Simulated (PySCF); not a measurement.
Rock-salt MgS: Hartree–Fock at its full settings (correlation-consistent Gaussian bases up to quadruple zeta and k-meshes up to 4×4×4, combined by adding corrections; GTH-HF pseudopotentials, with an all-electron correction for the lattice constant and bulk modulus) and at cheaper ones, in a cell of 2 atoms.

| level and setting | lattice constant a (Å) | bulk modulus B0 (GPa) | band gap (eV) |
|---|---|---|---|
| Hartree–Fock (PySCF) | 5.283 | 77.6 | 10.47 |
| Hartree–Fock/6-31G* (PySCF) | 5.297 | 77.0 | 10.63 |
| Hartree–Fock/GTH-DZVP (PySCF) | 5.256 | 77.7 | 10.63 |
| Hartree–Fock/GTH-SZV (PySCF) | 5.301 | 78.8 | 9.53 |

Largest shifts from the full settings: lattice constant a -0.51 % (Hartree–Fock/GTH-DZVP), against a difference of +1.83 % of the full result from the reference 5.188 Å (measured, corrected for zero-point motion; as tabulated in Goldzak et al. (2022), arXiv:2208.04865); bulk modulus +1.5 % (Hartree–Fock/GTH-SZV), against a difference of -4.2 % of the full result from the reference 81 GPa (measured, corrected for zero-point motion; as tabulated in Goldzak et al. (2022), arXiv:2208.04865); band gap -0.94 eV (Hartree–Fock/GTH-SZV).

The full settings aren't shown to be converged themselves: their uncertainty is at least 0.02 Å in the lattice constant and 3 % in the bulk modulus. All the bulk-modulus shifts here lie within that, and of the lattice-constant shifts only that of GTH-DZVP exceeds 0.02 Å.

Cells: Hartree–Fock at the level's own relaxed cell for 2 of them, at the measured cell for 1 of them; Hartree–Fock/6-31G* at the level's own equilibrium cell for 2 of them, at the measured cell for 1 of them; Hartree–Fock/GTH-DZVP at the level's own equilibrium cell for 2 of them, at the measured cell for 1 of them; Hartree–Fock/GTH-SZV at the level's own relaxed cell for 2 of them, at the measured cell for 1 of them.

Run with cheap settings on purpose, which may leave them unconverged: Hartree–Fock/6-31G*, Hartree–Fock/GTH-DZVP, Hartree–Fock/GTH-SZV. The two GTH rows use GTH-PADE pseudopotentials, which were made for LDA, so their shifts don't come from the basis alone. The 6-31G* row treats all electrons, as the full settings do in effect for the lattice constant and bulk modulus, but not for the band gap.
